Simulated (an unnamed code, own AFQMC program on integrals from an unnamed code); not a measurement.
# CH₂N+ (triplet): quantum Monte Carlo beside coupled cluster, cc-pVDZ

Aim: compute CH₂N+ (triplet) with auxiliary-field quantum Monte Carlo on the same integrals as coupled cluster, and set the energies side by side.

Method: cc-pVDZ, frozen cores; program: unnamed code, Gaussian basis, and an in-house AFQMC program on its integrals; all values are calculated.

The runs, in order: PBE (unrestricted); r2SCAN (unrestricted); PBE0 (unrestricted); B3LYP (unrestricted); CCSD(T) on UHF; wB97M-V (unrestricted); B2PLYP (unrestricted); CCSDT(Q) on UHF; CCSD(T) on UHF; CCSD(T) on UHF; PBE (unrestricted); r2SCAN (unrestricted); PBE0 (unrestricted); B3LYP (unrestricted); wB97M-V (unrestricted); B2PLYP (unrestricted); Phaseless AFQMC, CISD trial on UHF; CCSD(T) on ROHF; CCSDT(Q) on ROHF; Phaseless AFQMC, CISD trial on ROHF.

### 1 What is computed

The geometry is a PBE0/def2-TZVP stationary point (not a proven minimum) of the parent state, kept for this charge and spin.

4 atoms, charge 1, spin multiplicity 3.

Atoms are counted from 1 here; the program's logs count them from 0.

Bond lengths: N1–C2 1.365 Å, N1–H3 1.004 Å, N1–H4 1.004 Å. Angles: C2–N1–H3 120.7°, C2–N1–H4 120.7°, H3–N1–H4 118.6°.

### 2 PBE (unrestricted)

in.yaml reads:

```yaml
crystal:
  periodic: [false, false, false]
  atoms:
    - {symbol: N, position_ang: [0.000000, 0.000000, 0.548062]}
    - {symbol: C, position_ang: [0.000000, 0.000000, -0.817088]}
    - {symbol: H, position_ang: [0.000000, 0.863263, 1.060214]}
    - {symbol: H, position_ang: [0.000000, -0.863263, 1.060214]}
basis:
  gaussian: {orbitals: cc-pVDZ}
total_charge: 1
magnetization: {spin_polarized: true, initial_magnetization: 2}
hamiltonian: {xc: {name: PBE}}
output: {orbitals: {seedname: orbitals}}
```

Started as:

```console
$ dft run in.yaml --threads 1 --pin off --events-out ev --progress --plain --max-ram 5632MiB --backend cpu
```

The log of the run:

```text
Functional definition: PBE
  name "PBE"
  cite "Perdew, Burke & Ernzerhof, Phys. Rev. Lett. 77, 3865 (1996) doi:10.1103/PhysRevLett.77.3865"
  parent pbe
  parameter kappa = 0.804
  parameter beta = 0.06672455060314922
  exchange = pbe_x(kappa = kappa, mu = beta*pi^2/3)
  correlation = pbe_c(beta = beta)
494 factors; their error is unknown
mean field evaluation 1: about -2527.7486 eV, gradient 6.0e1 eV
mean field evaluation 2: about -2479.0022 eV, gradient 1.0e2 eV
mean field evaluation 4: about -2541.3459 eV, gradient 1.1e1 eV
mean field evaluation 8: about -2542.0236 eV, gradient 1.2e-1 eV
mean field evaluation 16: about -2542.0237 eV, gradient 1.5e-5 eV
mean field -2542.02370844 eV, -93.4176482394 hartree, gradient 1.5e-5 eV, S^2 2.043209; 0 other end points of the search recorded, 0 dependent functions left out
reference -2542.02373165 eV, -93.4176490926 hartree; 8, 6 occupied and 30, 32 virtual orbitals, 494 factors
Total energy: -2542.02373165 eV, -93.4176490926 hartree
```

Run time: 0.55 s. Hardware: 1 thread of AMD EPYC 7R13 (Zen 3), shared host; peak memory 1.6 GiB.

From the report: ⟨S²⟩ of the determinant 2.043 (pure triplet: 2.00).

### 3 r2SCAN (unrestricted)

Changes to in.yaml since step 2:

```diff
@@ -11,3 +11,2 @@
 magnetization: {spin_polarized: true, initial_magnetization: 2}
-hamiltonian: {xc: {name: PBE}}
-output: {orbitals: {seedname: orbitals}}
+hamiltonian: {xc: {name: r2SCAN}}
```

The command is unchanged.

The log of the run:

```text
Functional definition: r2SCAN
  name "r2SCAN"
  cite "Furness, Kaplan, Ning, Perdew & Sun, J. Phys. Chem. Lett. 11, 8208 (2020) doi:10.1021/acs.jpclett.0c02405"
  cite "Furness, Kaplan, Ning, Perdew & Sun, J. Phys. Chem. Lett. 11, 9248 (2020) doi:10.1021/acs.jpclett.0c03077"
  parent r2scan
  parameter k0 = 0.174
  parameter k1 = 0.065
  parameter a1 = 4.9479
  exchange = r2scan_x(k0 = k0, k1 = k1, a1 = a1)
  correlation = r2scan_c
494 factors; their error is unknown
mean field evaluation 1: about -2531.8802 eV, gradient 5.5e1 eV
mean field evaluation 2: about -2495.2319 eV, gradient 9.0e1 eV
mean field evaluation 4: about -2543.7100 eV, gradient 6.8e0 eV
mean field evaluation 8: about -2543.9775 eV, gradient 1.3e-1 eV
mean field evaluation 16: about -2543.9593 eV, gradient 8.6e-5 eV
mean field -2543.95929862 eV, -93.4887798668 hartree, gradient 8.6e-5 eV, S^2 2.084791; 0 other end points of the search recorded, 0 dependent functions left out
reference -2543.95930496 eV, -93.4887800996 hartree; 8, 6 occupied and 30, 32 virtual orbitals, 494 factors
Total energy: -2543.95930496 eV, -93.4887800996 hartree
```

Run time: 0.94 s. Hardware: 1 thread of AMD EPYC 7R13 (Zen 3), shared host; peak memory 1.6 GiB.

From the report: ⟨S²⟩ of the determinant 2.085 (pure triplet: 2.00).

### 4 PBE0 (unrestricted)

Changes to in.yaml since step 3:

```diff
@@ -11,2 +11,3 @@
 magnetization: {spin_polarized: true, initial_magnetization: 2}
-hamiltonian: {xc: {name: r2SCAN}}
+hamiltonian: {xc: {name: PBE0}}
+output: {orbitals: {seedname: orbitals}}
```

Same command.

The log of the run:

```text
Functional definition: PBE0
  name "PBE0"
  cite "Adamo & Barone, J. Chem. Phys. 110, 6158 (1999) doi:10.1063/1.478522"
  cite "Perdew, Burke & Ernzerhof, Phys. Rev. Lett. 77, 3865 (1996) doi:10.1103/PhysRevLett.77.3865"
  parent pbe
  parameter a = 0.25
  parameter kappa = 0.804
  parameter beta = 0.06672455060314922
  exchange = (1 - a)*pbe_x(kappa = kappa, mu = beta*pi^2/3) + a*exact_x
  correlation = pbe_c(beta = beta)
355 factors; integrals over basis functions are off by at most 1.3e-3 eV
mean field evaluation 1: about -2532.0762 eV, gradient 5.0e1 eV
mean field evaluation 2: about -2504.9133 eV, gradient 8.1e1 eV
mean field evaluation 4: about -2542.1158 eV, gradient 3.7e0 eV
mean field evaluation 8: about -2542.1946 eV, gradient 1.2e-1 eV
mean field evaluation 16: about -2542.1955 eV, gradient 4.1e-5 eV
mean field -2542.19548370 eV, -93.4239608639 hartree, gradient 4.1e-5 eV, S^2 2.067514; 0 other end points of the search recorded, 0 dependent functions left out
reference -2542.19550126 eV, -93.4239615094 hartree; 8, 6 occupied and 30, 32 virtual orbitals, 355 factors
Total energy: -2542.19550126 eV, -93.4239615094 hartree
```

Run time: 0.52 s. Hardware: 1 thread of AMD EPYC 7R13 (Zen 3), shared host; peak memory 1.6 GiB.

From the report: ⟨S²⟩ of the determinant 2.068 (pure triplet: 2.00).

### 5 B3LYP (unrestricted)

Changes to in.yaml since step 4:

```diff
@@ -11,3 +11,2 @@
 magnetization: {spin_polarized: true, initial_magnetization: 2}
-hamiltonian: {xc: {name: PBE0}}
-output: {orbitals: {seedname: orbitals}}
+hamiltonian: {xc: {name: B3LYP}}
```

Launched as before.

The log of the run, shortened:

```text
Functional definition: B3LYP
  name "B3LYP"
  cite "Stephens, Devlin, Chabalowski & Frisch, J. Phys. Chem. 98, 11623 (1994) doi:10.1021/j100096a001"
  cite "Becke, Phys. Rev. A 38, 3098 (1988) doi:10.1103/PhysRevA.38.3098"
  cite "Lee, Yang & Parr, Phys. Rev. B 37, 785 (1988) doi:10.1103/PhysRevB.37.785"
  cite "Vosko, Wilk & Nusair, Can. J. Phys. 58, 1200 (1980) doi:10.1139/p80-159"
[...]
355 factors; integrals over basis functions are off by at most 1.3e-3 eV
[...]
mean field -2545.09024617 eV, -93.5303414225 hartree, gradient 3.3e-5 eV, S^2 2.039273; 0 other end points of the search recorded, 0 dependent functions left out
reference -2545.09040299 eV, -93.5303471858 hartree; 8, 6 occupied and 30, 32 virtual orbitals, 355 factors
Total energy: -2545.09040299 eV, -93.5303471858 hartree
```

Run time: 0.51 s. Hardware: 1 thread of AMD EPYC 7R13 (Zen 3), shared host; peak memory 1.6 GiB.

From the report: ⟨S²⟩ of the determinant 2.039 (pure triplet: 2.00).

### 6 CCSD(T) on UHF

Changes to in.yaml since step 5:

```diff
@@ -11,2 +11,2 @@
 magnetization: {spin_polarized: true, initial_magnetization: 2}
-hamiltonian: {xc: {name: B3LYP}}
+correlation: {method: ccsd_t, electrons: outside_noble_gas, hamiltonian_folder: ham}
```

Started as:

```console
$ dft run in.yaml --threads 1 --pin off --events-out ev --progress --plain --max-ram 16896MiB --backend cuda --devices 0, --max-vram 18GiB
```

The log of the run, shortened:

```text
Functional definition: HF
  name "HF"
  cite "Fock, Z. Phys. 61, 126 (1930) doi:10.1007/BF01340294"
  parent pbe
[...]
355 factors; integrals over basis functions are off by at most 1.3e-3 eV
[...]
mean field -2531.82034947 eV, -93.0426817136 hartree, gradient 2.3e-6 eV, S^2 2.393694; 7 other end points of the search recorded, 0 dependent functions left out
determinant -2531.82034947 eV, -93.0426817136 hartree, with singles and doubles -2538.48987735 eV, -93.2877823424 hartree
determinant -2530.22598344 eV, -92.9840898425 hartree, with singles and doubles -2536.68860101 eV, -93.2215866580 hartree
determinant -2529.34576119 eV, -92.9517422715 hartree, with singles and doubles -2535.85491840 eV, -93.1909493868 hartree
determinant -2529.32452858 eV, -92.9509619877 hartree, with singles and doubles -2535.66038290 eV, -93.1838003391 hartree
2 core orbitals not correlated: weight in the atoms' cores, before any rotation towards them, 1.000 or more for the frozen orbitals, at most 0.000 for the correlated occupied ones
reference -2531.82034947 eV, -93.0426817136 hartree; 6, 4 occupied and 30, 32 virtual orbitals, 355 factors
second order -5.69675146 eV of doubles, -0.00000000 eV of singles
cycle   1  -6.67148303 eV  change   -2.0e-3 eV  update   3.8e-3
[...]
cycle   8  -6.68458665 eV  change    5.7e-6 eV  update   1.2e-5
perturbative correction -0.22002420 eV, -0.0080857403 hartree
Total energy: -2538.72496032 eV, -93.2964214823 hartree
```

It took 3.4 s on 1 × NVIDIA H100 80GB HBM3 with 1 thread of AMD EPYC 7R13 (Zen 3), shared host; peak host memory 1.6 GiB.

From the report: ⟨S²⟩ of the determinant 2.394 (pure triplet: 2.00); correlation -6.9046 eV; T1 0.058; largest double amplitude 0.13.

This run also writes the integrals to the folder ham.

### 7 wB97M-V (unrestricted)

Changes to in.yaml since step 6:

```diff
@@ -11,2 +11,3 @@
 magnetization: {spin_polarized: true, initial_magnetization: 2}
-correlation: {method: ccsd_t, electrons: outside_noble_gas, hamiltonian_folder: ham}
+hamiltonian: {xc: {name: wB97M-V}}
+output: {orbitals: {seedname: orbitals}}
```

Started as:

```console
$ dft run in.yaml --threads 1 --pin off --events-out ev --progress --plain --max-ram 5632MiB --backend cpu
```

The log of the run, shortened:

```text
Functional definition: wB97M-V
  name "wB97M-V"
  cite "Mardirossian & Head-Gordon, J. Chem. Phys. 144, 214110 (2016) doi:10.1063/1.4952647"
  cite "Becke, J. Chem. Phys. 107, 8554 (1997) doi:10.1063/1.475007"
  cite "Vydrov & Van Voorhis, J. Chem. Phys. 133, 244103 (2010) doi:10.1063/1.3521275"
  # Of w^i u^j: cxij and so on, Table III.
[...]
  gx(w, u) = 1 - cx + cx01*u + cx10*w
  gss(w, u) = css00 + css04*u^4 + css10*w + css20*w^2 + css43*w^4*u^3
  gos(w, u) = cos00 + cos10*w + (cos20 + cos21*u)*w^2 + (cos60 + cos61*u)*w^6
[...]
      + integral(e_c_pw_mod_opposite_spin*gos(b97_w_opposite, b97_u_opposite)) + vv10(b, c)
355 factors; integrals over basis functions are off by at most 1.3e-3 eV
109 factors; integrals over basis functions are off by at most 1.6e-5 eV
[...]
mean field -2543.97682707 eV, -93.4894240254 hartree, gradient 3.1e-5 eV, S^2 2.048947; 0 other end points of the search recorded, 0 dependent functions left out
reference -2543.97684887 eV, -93.4894248266 hartree; 8, 6 occupied and 30, 32 virtual orbitals, 355 factors
Total energy: -2543.97684887 eV, -93.4894248266 hartree
```

Wall time 1.5 s (1 thread of AMD EPYC 7R13 (Zen 3), shared host); peak memory 1.6 GiB.

From the report: ⟨S²⟩ of the determinant 2.049 (pure triplet: 2.00).

### 8 B2PLYP (unrestricted)

Changes to in.yaml since step 7:

```diff
@@ -11,3 +11,3 @@
 magnetization: {spin_polarized: true, initial_magnetization: 2}
-hamiltonian: {xc: {name: wB97M-V}}
-output: {orbitals: {seedname: orbitals}}
+hamiltonian: {xc: {name: B2PLYP}}
+correlation: {electrons: outside_noble_gas}
```

Same command.

The log of the run, shortened:

```text
Functional definition: B2PLYP
  name "B2PLYP"
  cite "Grimme, J. Chem. Phys. 124, 034108 (2006) doi:10.1063/1.2148954"
  cite "Becke, Phys. Rev. A 38, 3098 (1988) doi:10.1103/PhysRevA.38.3098"
  cite "Lee, Yang & Parr, Phys. Rev. B 37, 785 (1988) doi:10.1103/PhysRevB.37.785"
[...]
355 factors; integrals over basis functions are off by at most 1.3e-3 eV
[...]
mean field -2540.52079382 eV, -93.3624171460 hartree, gradient 1.6e-6 eV, S^2 2.095284; 1 other end points of the search recorded, 0 dependent functions left out
2 core orbitals not correlated: weight in the atoms' cores, before any rotation towards them, 1.000 or more for the frozen orbitals, at most 0.000 for the correlated occupied ones
reference -2540.52089458 eV, -93.3624208490 hartree; 6, 4 occupied and 30, 32 virtual orbitals, 355 factors
second order -7.81782086 eV of doubles, -0.00000000 eV of singles
Total energy: -2542.63170622 eV, -93.4399917457 hartree
```

Run time: 0.82 s. Hardware: 1 thread of AMD EPYC 7R13 (Zen 3), shared host; peak memory 1.6 GiB.

From the report: ⟨S²⟩ of the determinant 2.095 (pure triplet: 2.00).

### 9 CCSDT(Q) on UHF

Changes to in.yaml since step 8:

```diff
@@ -11,3 +11,2 @@
 magnetization: {spin_polarized: true, initial_magnetization: 2}
-hamiltonian: {xc: {name: B2PLYP}}
-correlation: {electrons: outside_noble_gas}
+correlation: {method: ccsdt_q, electrons: outside_noble_gas}
```

Started as:

```console
$ dft run in.yaml --threads 1 --pin off --events-out ev --progress --plain --max-ram 16896MiB --backend cuda --devices 0, --max-vram 18GiB
```

The log of the run, shortened:

```text
Functional definition: HF
  name "HF"
  cite "Fock, Z. Phys. 61, 126 (1930) doi:10.1007/BF01340294"
  parent pbe
[...]
707 factors; integrals over basis functions are off by at most 2.1e-7 eV
[...]
mean field -2531.82037714 eV, -93.0426827305 hartree, gradient 2.3e-6 eV, S^2 2.393695; 7 other end points of the search recorded, 0 dependent functions left out
determinant -2531.82037714 eV, -93.0426827305 hartree, with singles and doubles -2538.48988300 eV, -93.2877825502 hartree
determinant -2530.22600275 eV, -92.9840905523 hartree, with singles and doubles -2536.68861681 eV, -93.2215872383 hartree
determinant -2529.34579558 eV, -92.9517435355 hartree, with singles and doubles -2535.85493835 eV, -93.1909501202 hartree
determinant -2529.32454772 eV, -92.9509626911 hartree, with singles and doubles -2535.66039954 eV, -93.1838009506 hartree
2 core orbitals not correlated: weight in the atoms' cores, before any rotation towards them, 1.000 or more for the frozen orbitals, at most 0.000 for the correlated occupied ones
reference -2531.82037714 eV, -93.0426827305 hartree; 6, 4 occupied and 30, 32 virtual orbitals, 707 factors
second order -5.69675024 eV of doubles, -0.00000000 eV of singles
cycle   1  -6.09711473 eV  change   -4.0e-1 eV  update   8.6e-2
[...]
cycle  21  -6.95954437 eV  change   -3.1e-7 eV  update   2.0e-7
perturbative correction -0.02439256 eV, -0.0008964099 hartree
Total energy: -2538.80431407 eV, -93.2993376787 hartree
```

Run time: 4.8 s. Hardware: 1 × NVIDIA H100 80GB HBM3 with 1 thread of AMD EPYC 7R13 (Zen 3), shared host; peak host memory 1.6 GiB.

From the report: ⟨S²⟩ of the determinant 2.394 (pure triplet: 2.00); correlation -6.9839 eV; T1 0.064; largest double amplitude 0.16.

### 10 CCSD(T) on UHF

Changes to in.yaml since step 9:

```diff
@@ -8,5 +8,5 @@
 basis:
-  gaussian: {orbitals: cc-pVDZ}
+  gaussian: {orbitals: def2-TZVPP}
 total_charge: 1
 magnetization: {spin_polarized: true, initial_magnetization: 2}
-correlation: {method: ccsdt_q, electrons: outside_noble_gas}
+correlation: {method: ccsd_t, electrons: outside_noble_gas}
```

Launched as before.

The log of the run, shortened:

```text
Functional definition: HF
  name "HF"
  cite "Fock, Z. Phys. 61, 126 (1930) doi:10.1007/BF01340294"
  parent pbe
[...]
541 factors; integrals over basis functions are off by at most 1.2e-3 eV
[...]
mean field -2532.56401273 eV, -93.0700108343 hartree, gradient 1.6e-6 eV, S^2 2.396544; 8 other end points of the search recorded, 0 dependent functions left out
determinant -2532.56401273 eV, -93.0700108343 hartree, with singles and doubles -2540.50950249 eV, -93.3620021975 hartree
determinant -2530.98113873 eV, -93.0118412879 hartree, with singles and doubles -2538.85693548 eV, -93.3012714797 hartree
determinant -2530.17446135 eV, -92.9821964407 hartree, with singles and doubles -2537.77313460 eV, -93.2614425320 hartree
determinant -2530.15902630 eV, -92.9816292133 hartree, with singles and doubles -2538.07611588 eV, -93.2725768887 hartree
determinant -2530.10669488 eV, -92.9797060691 hartree, with singles and doubles -2537.85887255 eV, -93.2645933438 hartree
2 core orbitals not correlated: weight in the atoms' cores, before any rotation towards them, 1.000 or more for the frozen orbitals, at most 0.000 for the correlated occupied ones
reference -2532.56401273 eV, -93.0700108343 hartree; 6, 4 occupied and 82, 84 virtual orbitals, 541 factors
second order -7.01998892 eV of doubles, -0.00000000 eV of singles
cycle   1  -7.89016039 eV  change   -6.7e-1 eV  update   2.2e-2
[...]
cycle  11  -7.95591279 eV  change    2.6e-6 eV  update   8.0e-6
perturbative correction -0.33975803 eV, -0.0124858774 hartree
Total energy: -2540.85968356 eV, -93.3748711141 hartree
```

Run time: 5.5 s. Hardware: 1 × NVIDIA H100 80GB HBM3 with 1 thread of AMD EPYC 7R13 (Zen 3), shared host; peak host memory 1.6 GiB.

From the report: ⟨S²⟩ of the determinant 2.397 (pure triplet: 2.00); correlation -8.2957 eV; T1 0.060; largest double amplitude 0.12.

### 11 CCSD(T) on UHF

Changes to in.yaml since step 10:

```diff
@@ -8,3 +8,3 @@
 basis:
-  gaussian: {orbitals: def2-TZVPP}
+  gaussian: {orbitals: "def2-QZVPP.json"}
 total_charge: 1
```

Same command.

The log of the run, shortened:

```text
Functional definition: HF
  name "HF"
  cite "Fock, Z. Phys. 61, 126 (1930) doi:10.1007/BF01340294"
  parent pbe
[...]
1051 factors; integrals over basis functions are off by at most 1.1e-3 eV
[...]
mean field -2532.66685342 eV, -93.0737901599 hartree, gradient 8.7e-6 eV, S^2 2.396969; 8 other end points of the search recorded, 0 dependent functions left out
determinant -2532.66685342 eV, -93.0737901599 hartree, with singles and doubles -2541.12440546 eV, -93.3845994645 hartree
determinant -2531.08984991 eV, -93.0158363500 hartree, with singles and doubles -2539.51293670 eV, -93.3253790800 hartree
determinant -2530.28730167 eV, -92.9863432459 hartree, with singles and doubles -2538.42849104 eV, -93.2855264371 hartree
determinant -2530.26942020 eV, -92.9856861143 hartree, with singles and doubles -2538.73988083 eV, -93.2969698009 hartree
determinant -2530.21903792 eV, -92.9838345996 hartree, with singles and doubles -2538.51918233 eV, -93.2888592807 hartree
2 core orbitals not correlated: weight in the atoms' cores, before any rotation towards them, 1.000 or more for the frozen orbitals, at most 0.000 for the correlated occupied ones
reference -2532.66685342 eV, -93.0737901599 hartree; 6, 4 occupied and 166, 168 virtual orbitals, 1051 factors
second order -7.52376475 eV of doubles, -0.00000000 eV of singles
cycle   1  -8.31429545 eV  change   -9.4e-1 eV  update   2.3e-2
[...]
cycle  11  -8.38966708 eV  change    7.2e-6 eV  update   8.8e-6
perturbative correction -0.37585309 eV, -0.0138123462 hartree
Total energy: -2541.43237359 eV, -93.3959170847 hartree
```

Wall time 7.5 s (1 × NVIDIA H100 80GB HBM3 with 1 thread of AMD EPYC 7R13 (Zen 3), shared host); peak host memory 1.6 GiB.

From the report: ⟨S²⟩ of the determinant 2.397 (pure triplet: 2.00); correlation -8.7655 eV; T1 0.060; largest double amplitude 0.11.

### 12 PBE (unrestricted)

Changes to in.yaml since step 11:

```diff
@@ -8,5 +8,6 @@
 basis:
-  gaussian: {orbitals: "def2-QZVPP.json"}
+  gaussian: {orbitals: def2-TZVP}
 total_charge: 1
 magnetization: {spin_polarized: true, initial_magnetization: 2}
-correlation: {method: ccsd_t, electrons: outside_noble_gas}
+hamiltonian: {xc: {name: PBE}}
+output: {orbitals: {seedname: orbitals}}
```

Started as:

```console
$ dft run in.yaml --threads 1 --pin off --events-out ev --progress --plain --max-ram 5632MiB --backend cpu
```

The log of the run:

```text
Functional definition: PBE
  name "PBE"
  cite "Perdew, Burke & Ernzerhof, Phys. Rev. Lett. 77, 3865 (1996) doi:10.1103/PhysRevLett.77.3865"
  parent pbe
  parameter kappa = 0.804
  parameter beta = 0.06672455060314922
  exchange = pbe_x(kappa = kappa, mu = beta*pi^2/3)
  correlation = pbe_c(beta = beta)
423 factors; their error is unknown
mean field evaluation 1: about -2525.8833 eV, gradient 6.8e1 eV
mean field evaluation 2: about -2456.4786 eV, gradient 1.2e2 eV
mean field evaluation 4: about -2541.8453 eV, gradient 1.3e1 eV
mean field evaluation 8: about -2542.7811 eV, gradient 1.3e-1 eV
mean field evaluation 16: about -2542.7719 eV, gradient 1.8e-5 eV
mean field -2542.77191984 eV, -93.4451445013 hartree, gradient 1.8e-5 eV, S^2 2.042818; 0 other end points of the search recorded, 0 dependent functions left out
reference -2542.77194888 eV, -93.4451455687 hartree; 8, 6 occupied and 66, 68 virtual orbitals, 423 factors
Total energy: -2542.77194888 eV, -93.4451455687 hartree
```

Wall time 0.76 s (1 thread of AMD EPYC 7R13 (Zen 3), shared host); peak memory 1.6 GiB.

From the report: ⟨S²⟩ of the determinant 2.043 (pure triplet: 2.00).

### 13 r2SCAN (unrestricted)

Changes to in.yaml since step 12:

```diff
@@ -11,3 +11,2 @@
 magnetization: {spin_polarized: true, initial_magnetization: 2}
-hamiltonian: {xc: {name: PBE}}
-output: {orbitals: {seedname: orbitals}}
+hamiltonian: {xc: {name: r2SCAN}}
```

The command is unchanged.

The log of the run:

```text
Functional definition: r2SCAN
  name "r2SCAN"
  cite "Furness, Kaplan, Ning, Perdew & Sun, J. Phys. Chem. Lett. 11, 8208 (2020) doi:10.1021/acs.jpclett.0c02405"
  cite "Furness, Kaplan, Ning, Perdew & Sun, J. Phys. Chem. Lett. 11, 9248 (2020) doi:10.1021/acs.jpclett.0c03077"
  parent r2scan
  parameter k0 = 0.174
  parameter k1 = 0.065
  parameter a1 = 4.9479
  exchange = r2scan_x(k0 = k0, k1 = k1, a1 = a1)
  correlation = r2scan_c
423 factors; their error is unknown
mean field evaluation 1: about -2530.3685 eV, gradient 6.3e1 eV
mean field evaluation 2: about -2490.9773 eV, gradient 9.7e1 eV
mean field evaluation 4: about -2544.3345 eV, gradient 8.4e0 eV
mean field evaluation 8: about -2544.7021 eV, gradient 1.6e-1 eV
mean field evaluation 16: about -2544.6934 eV, gradient 4.6e-4 eV
mean field -2544.69335051 eV, -93.5157557763 hartree, gradient 1.5e-5 eV, S^2 2.085097; 0 other end points of the search recorded, 0 dependent functions left out
reference -2544.69335941 eV, -93.5157561031 hartree; 8, 6 occupied and 66, 68 virtual orbitals, 423 factors
Total energy: -2544.69335941 eV, -93.5157561031 hartree
```

Run time: 1.6 s. Hardware: 1 thread of AMD EPYC 7R13 (Zen 3), shared host; peak memory 1.6 GiB.

From the report: ⟨S²⟩ of the determinant 2.085 (pure triplet: 2.00).

(Part 1 of 2 ends here.)
